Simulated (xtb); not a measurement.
xtb input (GFN2-xTB):

```bash
xtb mol.xyz --gfn 2 --sp --chrg -1 --uhf 0
```
mol.xyz:
```
9

N     -0.00181269     0.00359022     1.22722463
C      0.00162323     1.08102868     0.39732440
C     -0.00280630    -1.07868549     0.40363605
C      0.00285416     0.70543113    -0.95100856
C     -0.00005088    -0.71098333    -0.94686916
H      0.00308933     2.08907821     0.79989107
H     -0.00547032    -2.08436240     0.81208774
H      0.00547332     1.35944646    -1.81451217
H     -0.00012480    -1.37003976    -1.80653539
```

Output:

```
-----------------------------------------------------------
     |                   =====================                   |
     |                           x T B                           |
     |                   =====================                   |
     |                         S. Grimme                         |
     |          Mulliken Center for Theoretical Chemistry        |
     |                    University of Bonn                     |
      -----------------------------------------------------------

   xtb is free software: you can redistribute it and/or modify it under
   the terms of the GNU Lesser General Public License as published by
   the Free Software Foundation, either version 3 of the License, or
   (at your option) any later version.

   xtb is distributed in the hope that it will be useful,
   but WITHOUT ANY WARRANTY; without even the implied warranty of
   MERCHANTABILITY or FITNESS FOR A PARTICULAR PURPOSE.  See the
   GNU Lesser General Public License for more details.

   Cite this work as:
   * C. Bannwarth, E. Caldeweyher, S. Ehlert, A. Hansen, P. Pracht,
     J. Seibert, S. Spicher, S. Grimme, WIREs Comput. Mol. Sci., 2020, 11,
     e01493. DOI: 10.1002/wcms.1493

   for GFN2-xTB:
   * C. Bannwarth, S. Ehlert and S. Grimme., J. Chem. Theory Comput., 2019,
     15, 1652-1671. DOI: 10.1021/acs.jctc.8b01176
   for GFN1-xTB:
   * S. Grimme, C. Bannwarth, P. Shushkov, J. Chem. Theory Comput., 2017,
     13, 1989-2009. DOI: 10.1021/acs.jctc.7b00118
   for GFN0-xTB:
   * P. Pracht, E. Caldeweyher, S. Ehlert, S. Grimme, ChemRxiv, 2019, preprint.
     DOI: 10.26434/chemrxiv.8326202.v1
   for GFN-FF:
   * S. Spicher and S. Grimme, Angew. Chem. Int. Ed., 2020, 59, 15665-15673.
     DOI: 10.1002/anie.202004239

   for ALPB and GBSA implicit solvation:
   * S. Ehlert, M. Stahn, S. Spicher, S. Grimme, J. Chem. Theory Comput.,
     2021, 17, 4250-4261. DOI: 10.1021/acs.jctc.1c00471

   for ddCOSMO and CPCM-X implicit solvation:
   * M. Stahn, S. Ehlert, S. Grimme, J. Phys. Chem. A,
     2023, XX, XXXX-XXXX. DOI: 10.1021/acs.jpca.3c04382

   for DFT-D4:
   * E. Caldeweyher, C. Bannwarth and S. Grimme, J. Chem. Phys., 2017,
     147, 034112. DOI: 10.1063/1.4993215
   * E. Caldeweyher, S. Ehlert, A. Hansen, H. Neugebauer, S. Spicher,
     C. Bannwarth and S. Grimme, J. Chem. Phys., 2019, 150, 154122.
     DOI: 10.1063/1.5090222
   * E. Caldeweyher, J.-M. Mewes, S. Ehlert and S. Grimme, Phys. Chem. Chem. Phys.
     2020, 22, 8499-8512. DOI: 10.1039/D0CP00502A

   for sTDA-xTB:
   * S. Grimme and C. Bannwarth, J. Chem. Phys., 2016, 145, 054103.
     DOI: 10.1063/1.4959605

   in the mass-spec context:
   * V. Asgeirsson, C. Bauer and S. Grimme, Chem. Sci., 2017, 8, 4879.
[...]
 molecular gradient             ...        0 min,  0.001 sec ( 19.254%)
 printout                       ...        0 min,  0.000 sec (  2.153%)

         :::::::::::::::::::::::::::::::::::::::::::::::::::::
         ::                     SUMMARY                     ::
         :::::::::::::::::::::::::::::::::::::::::::::::::::::
         :: total energy             -13.684458164923 Eh    ::
         :: gradient norm              0.037303277395 Eh/a0 ::
         :: HOMO-LUMO gap              5.240073710125 eV    ::
         ::.................................................::
         :: SCC energy               -13.890161763899 Eh    ::
         :: -> isotropic ES            0.134327693417 Eh    ::
         :: -> anisotropic ES          0.013397008898 Eh    ::
         :: -> anisotropic XC          0.010414666363 Eh    ::
         :: -> dispersion             -0.006435914578 Eh    ::
         :: repulsion energy           0.205703598976 Eh    ::
         :: add. restraining           0.000000000000 Eh    ::
         :: total charge              -1.000000000000 e     ::
         :::::::::::::::::::::::::::::::::::::::::::::::::::::

           -------------------------------------------------
          |                Property Printout                |
           -------------------------------------------------

    * Orbital Energies and Occupations

         #    Occupation            Energy/Eh            Energy/eV
      -------------------------------------------------------------
         1        2.0000           -0.3995965             -10.8736
         2        2.0000           -0.3589973              -9.7688
         3        2.0000           -0.3577001              -9.7335
         4        2.0000           -0.3174815              -8.6391
         5        2.0000           -0.3087672              -8.4020
         6        2.0000           -0.2851770              -7.7601
         7        2.0000           -0.2359088              -6.4194
         8        2.0000           -0.2272117              -6.1827
         9        2.0000           -0.2232468              -6.0749
        10        2.0000           -0.2198463              -5.9823
        11        2.0000           -0.1388826              -3.7792
        12        2.0000           -0.1340694              -3.6482
        13        2.0000           -0.1216307              -3.3097 (HOMO)
        14                          0.0709385               1.9303 (LUMO)
Note: The following floating-point exceptions are signalling: IEEE_UNDERFLOW_FLAG IEEE_DENORMAL
normal termination of xtb
        15                          0.0829571               2.2574
        16                          0.3271570               8.9024
        17                          0.3469237               9.4403
        18                          0.3764196              10.2429
        19                          0.4344446              11.8218
        20                          0.4810418              13.0898
        21                          0.5122812              13.9399
        22                          0.6689528              18.2031
        23                          0.7086109              19.2823
        24                          0.8725026              23.7420
      -------------------------------------------------------------
                  HL-Gap            0.1925692 Eh            5.2401 eV
             Fermi-level           -0.0253461 Eh           -0.6897 eV

     #   Z          covCN         q      C6AA      α(0)
     1   7 N        1.877    -0.401    31.389     8.305
     2   6 C        3.109    -0.010    28.126     8.689
     3   6 C        3.109    -0.010    28.126     8.689
     4   6 C        3.013    -0.111    30.799     9.104
     5   6 C        3.013    -0.111    30.799     9.104
     6   1 H        0.925    -0.088     5.161     3.553
     7   1 H        0.925    -0.088     5.161     3.553
     8   1 H        0.925    -0.089     5.207     3.568
     9   1 H        0.925    -0.089     5.207     3.568

 Mol. C6AA /au·bohr⁶  :       1324.084146
 Mol. C8AA /au·bohr⁸  :      30481.768356
 Mol. α(0) /au        :         58.131804

Wiberg/Mayer (AO) data.
largest (>0.10) Wiberg bond orders for each atom

 ---------------------------------------------------------------------------
     #   Z sym  total        # sym  WBO       # sym  WBO       # sym  WBO
 ---------------------------------------------------------------------------
     1   7 N    2.941 --     2 C    1.371     3 C    1.371
     2   6 C    3.951 --     4 C    1.463     1 N    1.371     6 H    0.964
     3   6 C    3.951 --     5 C    1.463     1 N    1.371     7 H    0.964
     4   6 C    3.944 --     2 C    1.463     5 C    1.363     8 H    0.967
     5   6 C    3.944 --     3 C    1.463     4 C    1.363     9 H    0.967
     6   1 H    0.992 --     2 C    0.964
     7   1 H    0.992 --     3 C    0.964
     8   1 H    0.992 --     4 C    0.967
     9   1 H    0.992 --     5 C    0.967
 ---------------------------------------------------------------------------

Topologies differ in total number of bonds
Writing topology from bond orders to xtbtopo.mol

molecular dipole:
                 x           y           z       tot (Debye)
 q only:        0.000      -0.001      -0.203
   full:        0.001      -0.002      -0.678       1.723
molecular quadrupole (traceless):
                xx          xy          yy          xz          yz          zz
 q only:        4.903      -0.014      -1.720       0.012      -0.004      -3.183
  q+dip:        2.557      -0.003       0.890       0.009      -0.013      -3.448
   full:        3.666      -0.006       0.678       0.012      -0.015      -4.343

           -------------------------------------------------
          | TOTAL ENERGY              -13.684458164923 Eh   |
          | GRADIENT NORM               0.037303277395 Eh/α |
          | HOMO-LUMO GAP               5.240073710125 eV   |
           -------------------------------------------------

------------------------------------------------------------------------
------------------------------------------------------------------------
 total:
 SCF:
```
